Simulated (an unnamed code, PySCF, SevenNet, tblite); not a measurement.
How well does each level of theory give the cohesive energy of zinc-blende AlP?

Reference value: 4.32 eV/atom (measured, static lattice: zero-point vibration energy added, our sources range from 4.20 to 4.32; as tabulated in Mejia-Rodriguez and Trickey (2018), arXiv:1807.09216).

| level (code) | value (eV/atom) | cell (Å³/atom) | error (eV/atom) |
|---|---|---|---|
| GFN2-xTB (tblite) | 5.05 | 21.05 | +0.73 |
| SevenNet-0 | 3.82 | 20.84 | -0.50 |
| LDA (unnamed code) | 4.81 | 20.05 | +0.49 |
| PBE (PySCF) | 4.07 ± 0.05 | 20.98 | -0.25 |
| PBEsol-D3(BJ) (unnamed code) | 4.70 | 19.98 | +0.38 |
| Hartree–Fock (PySCF) | 2.81 ± 0.08 | 21.22 | -1.51 |
| CCSD (PySCF) | 4.28 ± 0.2 | 20.37 | -0.04 |

Leaving aside GFN2-xTB (doubt noted below), SevenNet-0 (doubt noted below): Closest of the ranked levels by printed value: CCSD (-0.04 eV/atom), though its bar of ± 0.2 and the spread of the measured sources leave its lead over PBE unsettled. Among them Hartree–Fock (-1.51 eV/atom) misses by most.

Free atoms are spin-polarised, in the lowest state found; at levels without +SOC their spin–orbit coupling is left out.  A ± on a computed value is a rough bar: the spread of its extrapolation, a floor set from checks against published values, or a statistical error. GFN2-xTB: the free atoms are run in the same model without spin. GFN2-xTB: the method was fitted mainly to molecules. GFN2-xTB: the run uses a supercell at the zone centre in place of a k mesh. SevenNet-0: free atoms can lie outside what these potentials were trained on. Each level is taken at its own relaxed cell. The unnamed code's density-functional and Hartree–Fock values are scalar-relativistic unless marked +SOC, with PAW data made under PBE.

Machine-learned potentials (SevenNet-0) are trained on DFT data: a solid inside that data is no test of them.

Differences are worked out from the printed values.

The unnamed code is a quantum-chemistry and plane-wave program.
